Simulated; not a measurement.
# C₂H₃FO₂: single points with varied inputs

How do the results and run time of C₂H₃FO₂ respond when the settings are drawn wide?

Computed with an electronic-structure code, Gaussian basis. Level: the settings change from run to run.

**1. The geometry**

The structure was relaxed beforehand with PBE0-D4 in a triple-zeta def2 set.

SMILES `O=COCF`, 8 atoms, charge 0, spin multiplicity 1.

Atoms are counted from 1 here; the program's logs count them from 0.

Bond lengths: O1–C2 1.196 Å, C2–O3 1.334 Å, C2–H6 1.099 Å, O3–C4 1.414 Å, C4–F5 1.349 Å, C4–H7 1.092 Å, C4–H8 1.092 Å. Angles: O1–C2–O3 125.2°, O1–C2–H6 125.4°, O3–C2–H6 109.4°, C2–O3–C4 115.0°, O3–C4–F5 105.8°, O3–C4–H7 110.1°, O3–C4–H8 110.1°, F5–C4–H7 109.7°, F5–C4–H8 109.7°, H7–C4–H8 111.4°.

**2. r2SCAN0/def2-mTZVP**

Contents of in.yaml:

```yaml
crystal:
  periodic: [false, false, false]
  atoms:
    - {symbol: O, position_ang: [0.561351, -0.695607, 1.563357]}
    - {symbol: C, position_ang: [0.375745, 0.425182, 1.190687]}
    - {symbol: O, position_ang: [-0.041530, 0.770526, -0.028021]}
    - {symbol: C, position_ang: [-0.266115, -0.310093, -0.912333]}
    - {symbol: F, position_ang: [-0.658794, 0.244782, -2.077600]}
    - {symbol: H, position_ang: [0.521610, 1.329725, 1.796698]}
    - {symbol: H, position_ang: [0.659924, -0.869120, -1.063806]}
    - {symbol: H, position_ang: [-1.059992, -0.952496, -0.524682]}
basis:
  gaussian: {orbitals: def2-mTZVP}
hamiltonian: {xc: {name: r2SCAN0}}
output: {forces: true}
```

Started as:

```sh
$ dft run in.yaml --threads 2 --pin off --events-out ev --progress --plain --max-ram 4352MiB
```

What it wrote:

```text
Functional definition: r2SCAN0
  name "r2SCAN0"
  cite "Bursch, Neugebauer, Ehlert & Grimme, J. Chem. Phys. 156, 134105 (2022) doi:10.1063/5.0086040"
  cite "Furness, Kaplan, Ning, Perdew & Sun, J. Phys. Chem. Lett. 11, 8208 (2020) doi:10.1021/acs.jpclett.0c02405"
  cite "Furness, Kaplan, Ning, Perdew & Sun, J. Phys. Chem. Lett. 11, 9248 (2020) doi:10.1021/acs.jpclett.0c03077"
  parent r2scan
  parameter a = 0.25
  parameter k0 = 0.174
  parameter k1 = 0.065
  parameter a1 = 4.9479
  exchange = (1 - a)*r2scan_x(k0 = k0, k1 = k1, a1 = a1) + a*exact_x
  correlation = r2scan_c
947 factors; their error is unknown
mean field evaluation 1: about -8927.5042 eV, gradient 4.9e1 eV
mean field evaluation 2: about -8923.7117 eV, gradient 6.8e1 eV
mean field evaluation 4: about -8931.1925 eV, gradient 4.2e0 eV
mean field evaluation 8: about -8931.2243 eV, gradient 8.0e-2 eV
mean field evaluation 16: about -8931.2234 eV, gradient 5.2e-5 eV
mean field -8931.22340253 eV, -328.2164062424 hartree, gradient 1.2e-5 eV, S^2 0.000000; 0 other end points of the search recorded, 0 dependent functions left out
the calculation of the forces begins
reference -8931.22340930 eV, -328.2164064913 hartree; 20, 20 occupied and 94, 94 virtual orbitals, 947 factors
Total energy: -8931.22340930 eV, -328.2164064913 hartree
Atom 0 at     0.561351    -0.695607     1.563357 Å, force    -0.027856     0.082718    -0.068862 eV/Å
Atom 1 at     0.375745     0.425182     1.190687 Å, force     0.015931     0.111705     0.070612 eV/Å
Atom 2 at    -0.041530     0.770526    -0.028021 Å, force     0.006796    -0.036223     0.010776 eV/Å
Atom 3 at    -0.266115    -0.310093    -0.912333 Å, force     0.043020    -0.216486     0.102266 eV/Å
Atom 4 at    -0.658794     0.244782    -2.077600 Å, force     0.008731     0.005590     0.029790 eV/Å
Atom 5 at     0.521610     1.329725     1.796698 Å, force    -0.019673    -0.159406    -0.088888 eV/Å
Atom 6 at     0.659924    -0.869120    -1.063806 Å, force    -0.161090     0.099074     0.017572 eV/Å
Atom 7 at    -1.059992    -0.952496    -0.524682 Å, force     0.134141     0.113028    -0.073267 eV/Å
Dipole moment:     0.002463     0.086431     0.035949 e Å
```

Run time: 3.7 s. Hardware: 2 threads of Arm Neoverse V1, shared host.

Largest force 0.243 eV/Å, dipole 0.45 D.

**3. PBEsol/def2-TZVP**

Options: coordinates scaled by 0.92, density fitting with cc-pVTZ-jkfit, a grid of angular degree 11, D3(BJ) with three-body dispersion, the search for lower states set to full.

Contents of in.yaml:

```yaml
crystal:
  periodic: [false, false, false]
  atoms:
    - {symbol: O, position_ang: [0.516442, -0.639958, 1.438289]}
    - {symbol: C, position_ang: [0.345686, 0.391167, 1.095432]}
    - {symbol: O, position_ang: [-0.038207, 0.708884, -0.025780]}
    - {symbol: C, position_ang: [-0.244826, -0.285286, -0.839347]}
    - {symbol: F, position_ang: [-0.606090, 0.225200, -1.911392]}
    - {symbol: H, position_ang: [0.479881, 1.223347, 1.652962]}
    - {symbol: H, position_ang: [0.607130, -0.799591, -0.978702]}
    - {symbol: H, position_ang: [-0.975193, -0.876296, -0.482708]}
basis:
  gaussian: {orbitals: def2-TZVP, fitting: {mean_field: cc-pVTZ-jkfit}, final_grid: {core_spheres: 5, valence_spheres: 4, degree: 11}}
hamiltonian: {xc: {name: PBEsol}, dispersion: d3bjatm}
scf: {lower_state_search: full}
output: {forces: true}
```

Same command.

What it wrote:

```text
Functional definition: PBEsol
  name "PBEsol"
  cite "Perdew et al., Phys. Rev. Lett. 100, 136406 (2008) doi:10.1103/PhysRevLett.100.136406"
  cite "Perdew, Burke & Ernzerhof, Phys. Rev. Lett. 77, 3865 (1996) doi:10.1103/PhysRevLett.77.3865"
  parent pbesol
  exchange = pbesol_x
  correlation = pbesol_c
485 factors; integrals over basis functions are off by at most 8.3e-1 eV
mean field evaluation 1: about -8887.7360 eV, gradient 6.6e1 eV
mean field evaluation 2: about -8887.7631 eV, gradient 6.6e1 eV
mean field evaluation 4: about -8894.2195 eV, gradient 2.5e1 eV
mean field evaluation 8: about -8895.2697 eV, gradient 1.9e-1 eV
mean field evaluation 16: about -8895.2720 eV, gradient 5.0e-3 eV
mean field -8895.27204424 eV, -326.8952181938 hartree, gradient 2.7e-5 eV, S^2 0.000000; 0 other end points of the search recorded, 0 dependent functions left out
the calculation of the forces begins
reference -8895.27207035 eV, -326.8952191536 hartree; 20, 20 occupied and 153, 153 virtual orbitals, 485 factors
Total energy: -8895.31186261 eV, -326.8966814921 hartree
Atom 0 at     0.516442    -0.639958     1.438289 Å, force     2.279100   -13.182399     4.684538 eV/Å
Atom 1 at     0.345686     0.391167     1.095432 Å, force    -0.273954     7.710382     0.513285 eV/Å
Atom 2 at    -0.038207     0.708884    -0.025780 Å, force    -1.287898     5.916933    -2.859985 eV/Å
Atom 3 at    -0.244826    -0.285286    -0.839347 Å, force     0.204291    -1.546168     0.408024 eV/Å
Atom 4 at    -0.606090     0.225200    -1.911392 Å, force    -2.301485     2.790826    -6.897763 eV/Å
Atom 5 at     0.479881     1.223347     1.652962 Å, force     0.628555     3.692501     2.573987 eV/Å
Atom 6 at     0.607130    -0.799591    -0.978702 Å, force     3.676793    -2.528966    -0.247688 eV/Å
Atom 7 at    -0.975193    -0.876296    -0.482708 Å, force    -2.925401    -2.853110     1.825602 eV/Å
Dipole moment:    -0.029686     0.109032    -0.062557 e Å
```

Run time: 0.95 s. Hardware: 2 threads of Arm Neoverse V1, shared host.

Largest force 14.174 eV/Å, dipole 0.62 D.

**4. wB97X/6-31G***

Contents of in.yaml:

```yaml
crystal:
  periodic: [false, false, false]
  atoms:
    - {symbol: O, position_ang: [0.561351, -0.695607, 1.563357]}
    - {symbol: C, position_ang: [0.375745, 0.425182, 1.190687]}
    - {symbol: O, position_ang: [-0.041530, 0.770526, -0.028021]}
    - {symbol: C, position_ang: [-0.266115, -0.310093, -0.912333]}
    - {symbol: F, position_ang: [-0.658794, 0.244782, -2.077600]}
    - {symbol: H, position_ang: [0.521610, 1.329725, 1.796698]}
    - {symbol: H, position_ang: [0.659924, -0.869120, -1.063806]}
    - {symbol: H, position_ang: [-1.059992, -0.952496, -0.524682]}
basis:
  gaussian: {orbitals: "6-31G*"}
hamiltonian: {xc: {name: wB97X}}
```

Same command.

What it wrote:

```text
Functional definition: wB97X
  name "wB97X"
  cite "Chai & Head-Gordon, J. Chem. Phys. 128, 084106 (2008) doi:10.1063/1.2834918"
  cite "Becke, J. Chem. Phys. 107, 8554 (1997) doi:10.1063/1.475007"
  parameter omega = 0.3/bohr
  parameter cx = 0.157706
  parameter cx1 = 0.726479
  parameter cx2 = 1.04760
  parameter cx3 = -5.70635
  parameter cx4 = 13.2794
  parameter css1 = -4.33879
  parameter css2 = 18.2308
  parameter css3 = -31.7430
  parameter css4 = 17.2901
  parameter cos1 = 2.37031
  parameter cos2 = -11.3995
  parameter cos3 = 6.58405
  parameter cos4 = -3.78132
  # The coefficients of nought are those of the uniform gas.
  exchange = spin_sum(e_x_unif_sr(omega)*poly(b97_u_x, 1 - cx, cx1, cx2, cx3, cx4)) + cx*exact_x_sr(omega)
      + exact_x_lr(omega)
  correlation = spin_sum(e_c_pw_same_spin*poly(b97_u_same, 1, css1, css2, css3, css4))
      + integral(e_c_pw_opposite_spin*poly(b97_u_opposite, 1, cos1, cos2, cos3, cos4))
860 factors; their error is unknown
181 factors; integrals over basis functions are off by at most 3.8e-6 eV
mean field evaluation 1: about -8926.9665 eV, gradient 5.0e1 eV
mean field evaluation 2: about -8925.7821 eV, gradient 5.9e1 eV
mean field evaluation 4: about -8931.2045 eV, gradient 3.3e0 eV
mean field evaluation 8: about -8931.2228 eV, gradient 5.7e-2 eV
mean field evaluation 16: about -8931.1898 eV, gradient 7.5e-5 eV
mean field -8931.18981643 eV, -328.2151719760 hartree, gradient 7.5e-5 eV, S^2 0.000000; 0 other end points of the search recorded, 0 dependent functions left out
reference -8931.18980137 eV, -328.2151714226 hartree; 20, 20 occupied and 61, 61 virtual orbitals, 860 factors
Total energy: -8931.18980137 eV, -328.2151714226 hartree
```

Wall time 3 s (2 threads of Arm Neoverse V1, shared host).

**5. B97/def2-mTZVPP**

Set apart from the defaults: multiplicity 3, restricted open-shell orbitals.

Changes to in.yaml since step 4:

```diff
@@ -12,3 +12,4 @@
 basis:
-  gaussian: {orbitals: "6-31G*"}
-hamiltonian: {xc: {name: wB97X}}
+  gaussian: {orbitals: def2-mTZVPP}
+magnetization: {spin_polarized: false, initial_magnetization: 2}
+hamiltonian: {xc: {name: B97}}
```

Launched as before.

What it wrote:

```text
Functional definition: B97
  name "B97"
  cite "Becke, J. Chem. Phys. 107, 8554 (1997) doi:10.1063/1.475007"
  parameter cx = 0.1943
  parameter cx0 = 0.8094
  parameter cx1 = 0.5073
  parameter cx2 = 0.7481
  parameter css0 = 0.1737
  parameter css1 = 2.3487
  parameter css2 = -2.4868
  parameter cos0 = 0.9454
  parameter cos1 = 0.7471
  parameter cos2 = -4.5961
  exchange = spin_sum(e_x_unif_s*poly(b97_u_x, cx0, cx1, cx2)) + cx*exact_x
  correlation = spin_sum(e_c_pw_same_spin*poly(b97_u_same, css0, css1, css2))
      + integral(e_c_pw_opposite_spin*poly(b97_u_opposite, cos0, cos1, cos2))
996 factors; their error is unknown
mean field evaluation 1: about -8918.0973 eV, gradient 6.1e1 eV
mean field evaluation 2: about -8847.2731 eV, gradient 1.6e2 eV
mean field evaluation 4: about -8927.9292 eV, gradient 1.6e1 eV
mean field evaluation 8: about -8928.5343 eV, gradient 3.2e-1 eV
mean field evaluation 16: about -8928.5433 eV, gradient 6.1e-4 eV
mean field evaluation 32: about -8928.5245 eV, gradient 2.4e0 eV
mean field evaluation 64: about -8908.1658 eV, gradient 1.3e1 eV
mean field -8928.54331518 eV, -328.1179148488 hartree, gradient 3.1e-5 eV, S^2 2.000000; 3 other end points of the search recorded, 0 dependent functions left out
reference -8928.54333765 eV, -328.1179156745 hartree; 21, 19 occupied and 104, 106 virtual orbitals, 996 factors
Total energy: -8928.54333765 eV, -328.1179156745 hartree
```

It took 14 s on 2 threads of Arm Neoverse V1, shared host.

**6. wB97X/cc-pVTZ**

This run has coordinates scaled by 0.92.

Contents of in.yaml:

```yaml
crystal:
  periodic: [false, false, false]
  atoms:
    - {symbol: O, position_ang: [0.516442, -0.639958, 1.438289]}
    - {symbol: C, position_ang: [0.345686, 0.391167, 1.095432]}
    - {symbol: O, position_ang: [-0.038207, 0.708884, -0.025780]}
    - {symbol: C, position_ang: [-0.244826, -0.285286, -0.839347]}
    - {symbol: F, position_ang: [-0.606090, 0.225200, -1.911392]}
    - {symbol: H, position_ang: [0.479881, 1.223347, 1.652962]}
    - {symbol: H, position_ang: [0.607130, -0.799591, -0.978702]}
    - {symbol: H, position_ang: [-0.975193, -0.876296, -0.482708]}
basis:
  gaussian: {orbitals: cc-pVTZ}
hamiltonian: {xc: {name: wB97X}}
```

Same command.

What it wrote:

```text
Functional definition: wB97X
  name "wB97X"
  cite "Chai & Head-Gordon, J. Chem. Phys. 128, 084106 (2008) doi:10.1063/1.2834918"
  cite "Becke, J. Chem. Phys. 107, 8554 (1997) doi:10.1063/1.475007"
  parameter omega = 0.3/bohr
  parameter cx = 0.157706
  parameter cx1 = 0.726479
  parameter cx2 = 1.04760
  parameter cx3 = -5.70635
  parameter cx4 = 13.2794
  parameter css1 = -4.33879
  parameter css2 = 18.2308
  parameter css3 = -31.7430
  parameter css4 = 17.2901
  parameter cos1 = 2.37031
  parameter cos2 = -11.3995
  parameter cos3 = 6.58405
  parameter cos4 = -3.78132
  # The coefficients of nought are those of the uniform gas.
  exchange = spin_sum(e_x_unif_sr(omega)*poly(b97_u_x, 1 - cx, cx1, cx2, cx3, cx4)) + cx*exact_x_sr(omega)
      + exact_x_lr(omega)
  correlation = spin_sum(e_c_pw_same_spin*poly(b97_u_same, 1, css1, css2, css3, css4))
      + integral(e_c_pw_opposite_spin*poly(b97_u_opposite, 1, cos1, cos2, cos3, cos4))
988 factors; their error is unknown
222 factors; integrals over basis functions are off by at most 6.3e-6 eV
mean field evaluation 1: about -8928.7898 eV, gradient 5.1e1 eV
mean field evaluation 2: about -8929.3089 eV, gradient 4.9e1 eV
mean field evaluation 4: about -8932.5658 eV, gradient 2.9e0 eV
mean field evaluation 8: about -8932.5800 eV, gradient 3.4e-2 eV
mean field evaluation 16: about -8932.5650 eV, gradient 9.2e-5 eV
mean field -8932.56499747 eV, -328.2657089469 hartree, gradient 4.9e-5 eV, S^2 0.000000; 0 other end points of the search recorded, 0 dependent functions left out
reference -8932.56497446 eV, -328.2657081013 hartree; 20, 20 occupied and 172, 172 virtual orbitals, 988 factors
Total energy: -8932.56497446 eV, -328.2657081013 hartree
```

Wall time 8 s (2 threads of Arm Neoverse V1, shared host); peak memory 0.47 GiB.

(Continued in part 2 of 2.)
